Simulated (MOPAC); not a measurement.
# CH4S (methanethiol) at PM3

What is the adiabatic ionisation energy of CH4S (methanethiol) at PM3? 

Program for the calculation: MOPAC 23.2.5.

8 further runs of the same task are left out: 8 set aside as unsound or not needed.

**Experimental background.**

From NIST CCCBDB, for the gas: adiabatic ionisation energy 9.44 eV; dipole moment 1.52 D.

CRC Handbook of Chemistry and Physics quotes, for the gas at 298.15 K: heat of formation -5.5 kcal/mol.

How close the calculation comes is told below.

## 1. Starting point

CH4S: 6 atoms, total charge 0, spin state singlet. As SMILES, `CS`. All atoms were displaced at random from a relaxed shape. The run starts from this shape.

Bond lengths: C1–S2 1.807 Å, C1–H3 1.081 Å, C1–H4 1.070 Å, C1–H5 1.087 Å, S2–H6 1.338 Å. Angles: C1–S2–H6 95.9°, S2–C1–H3 108.5°, S2–C1–H4 105.7°, S2–C1–H5 109.1°, H3–C1–H4 109.0°, H3–C1–H5 112.6°, H4–C1–H5 111.6°.

## 2. A geometry optimisation at PM3

job.mop reads:

```
PM3 GRADIENTS MULLIK DISP GNORM=0.02 CYCLES=300 AUX(PRECISION=9) THREADS=1
CH4S, PM3

C -0.138937 1 -0.287729 1 -0.389136 1
S 0.570734 1 0.039826 1 1.240050 1
H -1.168351 1 0.042458 1 -0.387894 1
H -0.115114 1 -1.351262 1 -0.507309 1
H 0.459827 1 0.213125 1 -1.145113 1
H 0.406289 1 1.367390 1 1.198107 1
```

On the command line:

```console
mopac job.mop
```

job.out:

```text
MOPAC v23.2.5
PM3 CALCULATION RESULTS
[...]
 *  GNORM      - EXIT WHEN GRADIENT NORM DROPS BELOW 0.020
[...]
           Empirical Formula: C H4 S  =     6 atoms
      MOLECULAR POINT GROUP   :   Cs
[...]
 CYCLE:     1 TIME:   0.004 TIME LEFT:  2.00D  GRAD.:    41.428 HEAT: -3.837448
[...]
 CYCLE:    24 TIME:   0.000 TIME LEFT:  2.00D  GRAD.:     0.017 HEAT: -5.544050
[...]
     SCF FIELD WAS ACHIEVED
[...]
                              SUM =         -5.54405 KCAL/MOL = FINAL HEAT OF FORMATION
          TOTAL ENERGY            =       -366.54465 EV
          ELECTRONIC ENERGY       =       -842.19391 EV
          CORE-CORE REPULSION     =        475.64926 EV
          COSMO AREA              =         82.06 SQUARE ANGSTROMS
          COSMO VOLUME            =         65.19 CUBIC ANGSTROMS
          GRADIENT NORM           =          0.01661          =       0.00678 PER ATOM
          IONIZATION POTENTIAL    =          9.212386 EV
          HOMO LUMO ENERGIES (EV) =         -9.212  0.383
          NO. OF FILLED LEVELS    =          7
          MOLECULAR WEIGHT        =         48.1026         POINT GROUP:  Cs
[...]
                             CARTESIAN COORDINATES
   1    C       -0.138514128    -0.284390118    -0.376146652
   2    S        0.570190733     0.051618540     1.244870345
   3    H       -1.184941913     0.026747979    -0.464238871
   4    H       -0.101576369    -1.370284992    -0.529456094
   5    H        0.414966649     0.184598740    -1.196704827
   6    H        0.455806829     1.352614188     1.276164161
           Empirical Formula: C H4 S  =     6 atoms
      MOLECULAR POINT GROUP   :   Cs
[...]
              NET ATOMIC CHARGES AND DIPOLE CONTRIBUTIONS
  ATOM NO.   TYPE          CHARGE      No. of ELECS.   s-Pop       p-Pop
    1          C          -0.194810        4.1948     1.14393     3.05088
    2          S          -0.005006        6.0050     1.88947     4.11554
    3          H           0.062146        0.9379     0.93785
    4          H           0.084292        0.9157     0.91571
    5          H           0.062161        0.9378     0.93784
    6          H          -0.008783        1.0088     1.00878
 DIPOLE           X         Y         Z       TOTAL
 POINT-CHG.    -0.174    -0.284    -0.442     0.553
 HYBRID        -0.621     1.175    -1.103     1.727
 SUM           -0.795     0.891    -1.545     1.953
[...]
 * JOB ENDED NORMALLY *
[...]
```

Wall time 0.1 s (1 thread of Arm Neoverse N1, shared host).

The path in brief:

| step | energy from the first frame kept (eV) | largest force (eV/Å) |
| --- | --- | --- |
| 0 | 0.0000 | 1.1374 |
| 1 | -0.0191 | 1.3018 |
| 2 | -0.0592 | 0.4370 |
| 3 | -0.0648 | 0.4848 |
| 4 | -0.0701 | 0.1654 |
| 5 | -0.0725 | 0.2167 |
| 6 | -0.0736 | 0.0923 |
| 7 | -0.0738 | 0.0263 |
| 8 | -0.0738 | 0.0198 |
| 9 | -0.0738 | 0.0086 |
| 10 | -0.0739 | 0.0053 |
| 11 | -0.0739 | 0.0051 |
| 12 | -0.0739 | 0.0059 |
| 13 | -0.0739 | 0.0102 |
| 14 | -0.0739 | 0.0121 |
| 15 | -0.0739 | 0.0168 |
| 16 | -0.0740 | 0.0137 |
| 17 | -0.0740 | 0.0085 |
| 18 | -0.0740 | 0.0041 |
| 19 | -0.0740 | 0.0029 |
| 20 | -0.0740 | 0.0017 |
| 21 | -0.0740 | 0.0010 |
| 22 | -0.0740 | 0.0007 |
| 23 | -0.0740 | 0.0006 |

After the run. Bond lengths: C1–S2 1.801 Å, C1–H3 1.095 Å, C1–H4 1.097 Å, C1–H5 1.095 Å, S2–H6 1.306 Å. Angles: C1–S2–H6 100.0°, S2–C1–H3 113.3°, S2–C1–H4 107.3°, S2–C1–H5 113.3°, H3–C1–H4 107.6°, H3–C1–H5 107.5°, H4–C1–H5 107.6°.

## 3. The doublet cation: a geometry optimisation at PM3

mol.mop reads:

```
PM3 GNORM=0.05 CYCLES=300 UHF DOUBLET CHARGE=1 DISP THREADS=1 AUX(PRECISION=6)
CH4S

C     -0.138514 +1    -0.284390 +1    -0.376147 +1
S      0.570191 +1     0.051619 +1     1.244870 +1
H     -1.184942 +1     0.026748 +1    -0.464239 +1
H     -0.101576 +1    -1.370285 +1    -0.529456 +1
H      0.414967 +1     0.184599 +1    -1.196705 +1
H      0.455807 +1     1.352614 +1     1.276164 +1
```

On the command line:

```console
mopac mol.mop
```

mol.out:

```text
MOPAC v23.2.5
PM3 CALCULATION RESULTS
[...]
 *  GNORM      - EXIT WHEN GRADIENT NORM DROPS BELOW 0.050
[...]
           Empirical Formula: C H4 S  =     6 atoms
      MOLECULAR POINT GROUP   :   Cs
[...]
 CYCLE:     1 TIME:   0.004 TIME LEFT:  2.00D  GRAD.:    37.430 HEAT:  202.5624
[...]
 CYCLE:    11 TIME:   0.000 TIME LEFT:  2.00D  GRAD.:     0.050 HEAT:  201.7370
[...]
     SCF FIELD WAS ACHIEVED
[...]
                              SUM =        201.73704 KCAL/MOL = FINAL HEAT OF FORMATION
          TOTAL ENERGY            =       -357.55609 EV
          ELECTRONIC ENERGY       =       -836.80777 EV
          CORE-CORE REPULSION     =        479.25168 EV
          COSMO AREA              =         81.56 SQUARE ANGSTROMS
          COSMO VOLUME            =         64.61 CUBIC ANGSTROMS
          GRADIENT NORM           =          0.04970          =       0.02029 PER ATOM
          IONIZATION POTENTIAL    =         16.991702 EV
          ALPHA SOMO LUMO (EV)    =        -17.926 -6.814
          BETA  SOMO LUMO (EV)    =        -16.992 -8.741
          NO. OF ALPHA ELECTRONS  =          7
          NO. OF BETA  ELECTRONS  =          6
          MOLECULAR WEIGHT        =         48.1026         POINT GROUP:  Cs
[...]
                             CARTESIAN COORDINATES
   1    C       -0.125229407    -0.287721340    -0.347214929
   2    S        0.560402968     0.054775556     1.221380318
   3    H       -1.178586562     0.033754970    -0.458281874
   4    H       -0.107009061    -1.376898408    -0.536914027
   5    H        0.417398825     0.187156674    -1.187243575
   6    H        0.461797049     1.343360091     1.300807608
           Empirical Formula: C H4 S  =     6 atoms
      MOLECULAR POINT GROUP   :   Cs
[...]
              NET ATOMIC CHARGES AND DIPOLE CONTRIBUTIONS
  ATOM NO.   TYPE          CHARGE      No. of ELECS.   s-Pop       p-Pop
    1          C          -0.330436        4.3304     1.15916     3.17128
    2          S           0.862691        5.1373     1.84260     3.29471
    3          H           0.151789        0.8482     0.84821
    4          H           0.154859        0.8451     0.84514
    5          H           0.152168        0.8478     0.84783
    6          H           0.008929        0.9911     0.99107
 DIPOLE           X         Y         Z       TOTAL
 POINT-CHG.     0.304     0.029     0.662     0.729
 HYBRID        -0.698     1.346    -1.211     1.941
 SUM           -0.394     1.375    -0.549     1.533
[...]
                    (S**2)  =    0.769266
[...]
 * JOB ENDED NORMALLY *
[...]
```

It took 0.06 s on 1 thread of Arm Neoverse N1, shared host.

Step by step:

| step | energy from the first frame kept (eV) | largest force (eV/Å) |
| --- | --- | --- |
| 0 | 0.0000 | 1.1655 |
| 1 | -0.0161 | 1.0412 |
| 2 | -0.0287 | 0.5913 |
| 3 | -0.0327 | 0.3960 |
| 4 | -0.0354 | 0.1448 |
| 5 | -0.0355 | 0.1360 |
| 6 | -0.0358 | 0.0178 |
| 7 | -0.0358 | 0.0141 |
| 8 | -0.0358 | 0.0041 |
| 9 | -0.0358 | 0.0017 |
| 10 | -0.0358 | 0.0011 |

After the run. Bond lengths: C1–S2 1.746 Å, C1–H3 1.107 Å, C1–H4 1.106 Å, C1–H5 1.107 Å, S2–H6 1.295 Å. Angles: C1–S2–H6 102.7°, S2–C1–H3 114.0°, S2–C1–H4 109.9°, S2–C1–H5 113.9°, H3–C1–H4 106.5°, H3–C1–H5 105.4°, H4–C1–H5 106.5°.

## 4. Summary of results

Level: PM3.

| quantity | value |
| --- | --- |
| run 1, PM3: total energy at the end | -13.47027 Eh |
| run 1, PM3: dipole moment | 1.95 D |
| run 1, PM3: HOMO energy | -9.21 eV |
| run 1, PM3: LUMO energy | 0.38 eV |
| run 1, PM3: HOMO–LUMO gap | 9.59 eV |
| run 1, PM3: heat of formation | -5.5 kcal/mol |
| doublet cation: total energy at the end | -13.13994 Eh |
| doublet cation: HOMO energy (over α and β) | -16.99 eV |
| doublet cation: LUMO energy (over α and β) | -8.74 eV |
| doublet cation: heat of formation | 201.7 kcal/mol |
| doublet cation: ⟨S²⟩ | 0.769 |
| adiabatic ionisation energy (to the doublet cation, no zero-point term) | 8.989 eV |

What this shows: The adiabatic ionisation energy (to the doublet cation, no zero-point term) is 8.99 eV (867 kJ/mol). The measured adiabatic value is 9.44 eV (NIST CCCBDB), which includes the change in zero-point energy. The optimisation (run 1, PM3) took 23 steps and changed the energy by -0.074 eV. Mulliken charges (run 1, PM3) run from -0.44 on C1 to +0.16 on H4. The measured dipole moment is 1.52 D (NIST CCCBDB); the computed value is 0.43 D (28 %) too high. The measured heat of formation at 298 K is -5.5 kcal/mol (CRC Handbook of Chemistry and Physics); the method is off by -0.1 kcal/mol.
